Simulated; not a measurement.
# C₅H₄: single points with varied inputs, part 2 of 2

Gaussian basis; the settings change from run to run. Earlier steps stand in the parts before.

## 7. r2SCAN0/cc-pVTZ

Set apart from the defaults: D3(BJ) with three-body dispersion, the search for lower states set to full.

in.yaml

```yaml
crystal:
  periodic: [false, false, false]
  atoms:
    - {symbol: C, position_ang: [0.209531, 1.286604, -1.715230]}
    - {symbol: C, position_ang: [0.088568, 0.503489, -0.677528]}
    - {symbol: C, position_ang: [-0.030888, -0.268699, 0.346830]}
    - {symbol: C, position_ang: [-0.320211, -1.535826, 0.982236]}
    - {symbol: C, position_ang: [0.019393, -0.548738, 1.765303]}
    - {symbol: H, position_ang: [-0.625881, 1.873011, -2.091303]}
    - {symbol: H, position_ang: [1.151242, 1.387670, -2.250227]}
    - {symbol: H, position_ang: [-0.612476, -2.566342, 0.864007]}
    - {symbol: H, position_ang: [0.209324, -0.177470, 2.759010]}
basis:
  gaussian: {orbitals: cc-pVTZ}
hamiltonian: {xc: {name: r2SCAN0}, dispersion: d3bjatm}
scf: {lower_state_search: full}
output: {forces: true}
```

Launch:

```console
dft run in.yaml --threads 2 --pin off --events-out ev --progress --plain --max-ram 4352MiB
```

The program printed (excerpt; [...] marks lines left out):

```text
Functional definition: r2SCAN0
  name "r2SCAN0"
  cite "Bursch, Neugebauer, Ehlert & Grimme, J. Chem. Phys. 156, 134105 (2022) doi:10.1063/5.0086040"
  cite "Furness, Kaplan, Ning, Perdew & Sun, J. Phys. Chem. Lett. 11, 8208 (2020) doi:10.1021/acs.jpclett.0c02405"
  cite "Furness, Kaplan, Ning, Perdew & Sun, J. Phys. Chem. Lett. 11, 9248 (2020) doi:10.1021/acs.jpclett.0c03077"
  parent r2scan
[...]
1105 factors; their error is unknown
[...]
mean field -5243.29750371 eV, -192.6876292266 hartree, gradient 1.4e-5 eV, S^2 0.000000; 0 other end points of the search recorded, 0 dependent functions left out
[...]
reference -5243.29751219 eV, -192.6876295384 hartree; 17, 17 occupied and 189, 189 virtual orbitals, 1105 factors
Total energy: -5243.34981251 eV, -192.6895515396 hartree
Atom 0 at     0.209531     1.286604    -1.715230 Å, force    -0.006742    -0.051716     0.067143 eV/Å
Atom 1 at     0.088568     0.503489    -0.677528 Å, force    -0.004151    -0.022032     0.030911 eV/Å
Atom 2 at    -0.030888    -0.268699     0.346830 Å, force     0.008424     0.051442    -0.067890 eV/Å
Atom 3 at    -0.320211    -1.535826     0.982236 Å, force     0.050131     0.155040     0.090634 eV/Å
Atom 4 at     0.019393    -0.548738     1.765303 Å, force    -0.046339    -0.124654    -0.130163 eV/Å
Atom 5 at    -0.625881     1.873011    -2.091303 Å, force     0.136775    -0.104966     0.072593 eV/Å
Atom 6 at     1.151242     1.387670    -2.250227 Å, force    -0.157485    -0.024433     0.098741 eV/Å
Atom 7 at    -0.612476    -2.566342     0.864007 Å, force     0.053273     0.187608     0.019567 eV/Å
Atom 8 at     0.209324    -0.177470     2.759010 Å, force    -0.033886    -0.066288    -0.181537 eV/Å
Dipole moment:    -0.046633    -0.301007     0.399727 e Å
```

It took 3.7 s on 2 threads of Intel Xeon 6975P-C, shared host; peak memory 0.47 GiB.

Largest force 0.196 eV/Å, dipole 2.41 D.

## 8. BHLYP/def2-TZVP

Options: multiplicity 3, atoms shaken by 0.15 Å, a grid of angular degree 11, D4 dispersion.

in.yaml

```yaml
crystal:
  periodic: [false, false, false]
  atoms:
    - {symbol: C, position_ang: [0.414660, 1.502806, -1.631675]}
    - {symbol: C, position_ang: [0.187928, 0.608785, -0.544903]}
    - {symbol: C, position_ang: [0.046343, -0.062720, 0.372287]}
    - {symbol: C, position_ang: [-0.353419, -1.294921, 0.826882]}
    - {symbol: C, position_ang: [-0.067856, -0.594467, 1.890775]}
    - {symbol: H, position_ang: [-0.673199, 1.896779, -2.270578]}
    - {symbol: H, position_ang: [1.020469, 1.475679, -2.244250]}
    - {symbol: H, position_ang: [-0.270942, -2.386079, 0.743006]}
    - {symbol: H, position_ang: [0.137088, -0.341100, 2.751313]}
basis:
  gaussian: {orbitals: def2-TZVP, final_grid: {core_spheres: 5, valence_spheres: 4, degree: 11}}
magnetization: {spin_polarized: true, initial_magnetization: 2}
hamiltonian: {xc: {name: BHLYP}, dispersion: d4}
output: {forces: true}
```

Launched as before.

The program printed (excerpt; [...] marks lines left out):

```text
Functional definition: BHLYP
  name "BHLYP"
  cite "Becke, J. Chem. Phys. 98, 1372 (1993) doi:10.1063/1.464304"
  cite "Becke, Phys. Rev. A 38, 3098 (1988) doi:10.1103/PhysRevA.38.3098"
  cite "Lee, Yang & Parr, Phys. Rev. B 37, 785 (1988) doi:10.1103/PhysRevB.37.785"
[...]
1281 factors; their error is unknown
[...]
mean field -5236.61231165 eV, -192.4419529500 hartree, gradient 6.9e-5 eV, S^2 2.023147; 4 other end points of the search recorded, 0 dependent functions left out
[...]
reference -5236.61240983 eV, -192.4419565579 hartree; 18, 16 occupied and 161, 163 virtual orbitals, 1281 factors
Total energy: -5236.79538738 eV, -192.4486808588 hartree
Atom 0 at     0.414660     1.502806    -1.631675 Å, force   -14.742261     2.631363     7.019616 eV/Å
Atom 1 at     0.187928     0.608785    -0.544903 Å, force     2.285040     6.505991    -7.582164 eV/Å
Atom 2 at     0.046343    -0.062720     0.372287 Å, force    -1.617863    -4.745567     5.838703 eV/Å
Atom 3 at    -0.353419    -1.294921     0.826882 Å, force     0.406852    -3.578503     3.902634 eV/Å
Atom 4 at    -0.067856    -0.594467     1.890775 Å, force    -2.359784    -1.484448    -8.943441 eV/Å
Atom 5 at    -0.673199     1.896779    -2.270578 Å, force     3.246174    -1.114658     2.311281 eV/Å
Atom 6 at     1.020469     1.475679    -2.244250 Å, force    11.249839    -0.822039    -9.927518 eV/Å
Atom 7 at    -0.270942    -2.386079     0.743006 Å, force    -0.507093     0.592301    -0.950450 eV/Å
Atom 8 at     0.137088    -0.341100     2.751313 Å, force     2.039096     2.015562     8.331339 eV/Å
Dipole moment:     0.079061    -0.216537     0.111233 e Å
```

Run time: 5.5 s. Hardware: 2 threads of Intel Xeon 6975P-C, shared host; peak memory 0.46 GiB.

Largest force 16.539 eV/Å, dipole 1.23 D, ⟨S²⟩ 2.023.

## 9. B2PLYP/x2c-TZVPPall

Set apart from the defaults: multiplicity 3, coordinates scaled by 0.92.

in.yaml

```yaml
crystal:
  periodic: [false, false, false]
  atoms:
    - {symbol: C, position_ang: [0.192768, 1.183676, -1.578011]}
    - {symbol: C, position_ang: [0.081483, 0.463210, -0.623326]}
    - {symbol: C, position_ang: [-0.028417, -0.247203, 0.319084]}
    - {symbol: C, position_ang: [-0.294595, -1.412960, 0.903657]}
    - {symbol: C, position_ang: [0.017842, -0.504839, 1.624079]}
    - {symbol: H, position_ang: [-0.575811, 1.723170, -1.923999]}
    - {symbol: H, position_ang: [1.059142, 1.276656, -2.070209]}
    - {symbol: H, position_ang: [-0.563478, -2.361034, 0.794886]}
    - {symbol: H, position_ang: [0.192578, -0.163272, 2.538289]}
basis:
  gaussian: {orbitals: x2c-TZVPPall}
magnetization: {spin_polarized: true, initial_magnetization: 2}
hamiltonian: {xc: {name: B2PLYP}}
output: {forces: true}
```

Same command.

The program printed (excerpt; [...] marks lines left out):

```text
Functional definition: B2PLYP
  name "B2PLYP"
  cite "Grimme, J. Chem. Phys. 124, 034108 (2006) doi:10.1063/1.2148954"
  cite "Becke, Phys. Rev. A 38, 3098 (1988) doi:10.1103/PhysRevA.38.3098"
  cite "Lee, Yang & Parr, Phys. Rev. B 37, 785 (1988) doi:10.1103/PhysRevB.37.785"
[...]
1251 factors; integrals over basis functions are off by at most 1.0e-3 eV
[...]
mean field -5231.76137861 eV, -192.2636844486 hartree, gradient 7.7e-6 eV, S^2 2.034216; 1 other end points of the search recorded, 0 dependent functions left out
5 core orbitals not correlated: weight in the atoms' cores, before any rotation towards them, 1.000 or more for the frozen orbitals, at most 0.000 for the correlated occupied ones
reference -5231.76153200 eV, -192.2636900856 hartree; 13, 11 occupied and 193, 195 virtual orbitals, 1251 factors
second order -23.66322435 eV of doubles, -0.00000000 eV of singles
[...]
Total energy: -5238.15060257 eV, -192.4984840986 hartree
Relativity: scalar
Atom 0 at     0.192768     1.183676    -1.578011 Å, force     0.430582     2.778917    -3.684626 eV/Å
Atom 1 at     0.081483     0.463210    -0.623326 Å, force     0.407972     2.639172    -3.504918 eV/Å
Atom 2 at    -0.028417    -0.247203     0.319084 Å, force    -0.759867    -4.911140     6.509869 eV/Å
Atom 3 at    -0.294595    -1.412960     0.903657 Å, force    -4.232660   -12.611811    -8.825842 eV/Å
Atom 4 at     0.017842    -0.504839     1.624079 Å, force     4.063343    11.498366    10.304444 eV/Å
Atom 5 at    -0.575811     1.723170    -1.923999 Å, force    -2.850084     2.057906    -1.355278 eV/Å
Atom 6 at     1.059142     1.276656    -2.070209 Å, force     3.228859     0.397761    -1.899005 eV/Å
Atom 7 at    -0.563478    -2.361034     0.794886 Å, force    -1.010069    -3.442337    -0.769575 eV/Å
Atom 8 at     0.192578    -0.163272     2.538289 Å, force     0.721923     1.593166     3.224932 eV/Å
Dipole moment:     0.028856     0.187387    -0.248362 e Å
```

It took 22 s on 2 threads of Intel Xeon 6975P-C, shared host; peak memory 1.1 GiB.

Largest force 15.966 eV/Å, dipole 1.50 D, ⟨S²⟩ 2.034.

## 10. wB97/def2-SVPD

in.yaml

```yaml
crystal:
  periodic: [false, false, false]
  atoms:
    - {symbol: C, position_ang: [0.209531, 1.286604, -1.715230]}
    - {symbol: C, position_ang: [0.088568, 0.503489, -0.677528]}
    - {symbol: C, position_ang: [-0.030888, -0.268699, 0.346830]}
    - {symbol: C, position_ang: [-0.320211, -1.535826, 0.982236]}
    - {symbol: C, position_ang: [0.019393, -0.548738, 1.765303]}
    - {symbol: H, position_ang: [-0.625881, 1.873011, -2.091303]}
    - {symbol: H, position_ang: [1.151242, 1.387670, -2.250227]}
    - {symbol: H, position_ang: [-0.612476, -2.566342, 0.864007]}
    - {symbol: H, position_ang: [0.209324, -0.177470, 2.759010]}
basis:
  gaussian: {orbitals: def2-SVPD}
hamiltonian: {xc: {name: wB97}}
output: {forces: true}
```

The command is unchanged.

The program printed (excerpt; [...] marks lines left out):

```text
Functional definition: wB97
  name "wB97"
  cite "Chai & Head-Gordon, J. Chem. Phys. 128, 084106 (2008) doi:10.1063/1.2834918"
  cite "Becke, J. Chem. Phys. 107, 8554 (1997) doi:10.1063/1.475007"
[...]
  # The coefficients of nought are those of the uniform gas.
[...]
      + integral(e_c_pw_opposite_spin*poly(b97_u_opposite, 1, cos1, cos2, cos3, cos4))
1101 factors; their error is unknown
519 factors; integrals over basis functions are off by at most 1.3e-5 eV
[...]
mean field -5240.57153978 eV, -192.5874519001 hartree, gradient 1.8e-5 eV, S^2 0.000000; 0 other end points of the search recorded, 0 dependent functions left out
[...]
reference -5240.57153019 eV, -192.5874515474 hartree; 17, 17 occupied and 115, 115 virtual orbitals, 1101 factors
Total energy: -5240.57153019 eV, -192.5874515474 hartree
Atom 0 at     0.209531     1.286604    -1.715230 Å, force     0.043306     0.271994    -0.361965 eV/Å
Atom 1 at     0.088568     0.503489    -0.677528 Å, force     0.026103     0.173355    -0.228993 eV/Å
Atom 2 at    -0.030888    -0.268699     0.346830 Å, force    -0.060139    -0.391989     0.519795 eV/Å
Atom 3 at    -0.320211    -1.535826     0.982236 Å, force    -0.083595    -0.242626    -0.191316 eV/Å
Atom 4 at     0.019393    -0.548738     1.765303 Å, force     0.082680     0.241318     0.193745 eV/Å
Atom 5 at    -0.625881     1.873011    -2.091303 Å, force    -0.275161     0.164938    -0.088574 eV/Å
Atom 6 at     1.151242     1.387670    -2.250227 Å, force     0.301103     0.007701    -0.140246 eV/Å
Atom 7 at    -0.612476    -2.566342     0.864007 Å, force    -0.105437    -0.368735    -0.054750 eV/Å
Atom 8 at     0.209324    -0.177470     2.759010 Å, force     0.071139     0.144045     0.352303 eV/Å
Dipole moment:    -0.045160    -0.291503     0.387099 e Å
```

It took 3.5 s on 2 threads of Intel Xeon 6975P-C, shared host.

Largest force 0.654 eV/Å, dipole 2.34 D.

## 11. All runs side by side

```tsv
level	charge	multiplicity	geometry	functions	energy (eV)	time
PBE0-DH/def2-TZVPD	1	2	relaxed	221	-5232.748	41 s
BLYP/def2-TZVPP	0	1	relaxed, point charge	211	-5246.463	1.8 s
BLYP/pcseg-2	0	1	relaxed	206	-5245.803	2.7 s
wB97X/ANO-RCC-VTZP	0	1	relaxed, point charge	206	-5247.869	14 s
wB97X/def2-SVPD	0	1	shaken	132	-5237.578	2.9 s
r2SCAN0/cc-pVTZ	0	1	relaxed	206	-5243.350	3.7 s
BHLYP/def2-TZVP	0	3	shaken	179	-5236.795	5.5 s
B2PLYP/x2c-TZVPPall	0	3	scaled	211	-5238.151	22 s
wB97/def2-SVPD	0	1	relaxed	132	-5240.572	3.5 s
```

## 12. What came out

What follows sums up all 2 parts.

| quantity | value |
| --- | --- |
| runs | 9 |
| quickest | BLYP/def2-TZVPP, 1.8 s |
| slowest | PBE0-DH/def2-TZVPD, 41 s |
| spread of total energies, same state and geometry | 5.2 eV |
| dipole, same state and geometry | 2.34 to 2.41 D |

In words: PBE0-DH/def2-TZVPD took 23 times as long as BLYP/def2-TZVPP. The jobs differ in tasks and options as well as level. The totals spread over 5 eV; they can't be compared across methods or bases. At the PBE0-D4/def2-TZVP geometry and in the same state, runs without warnings or point charges leave forces up to 0.65 eV/Å (wB97/def2-SVPD).
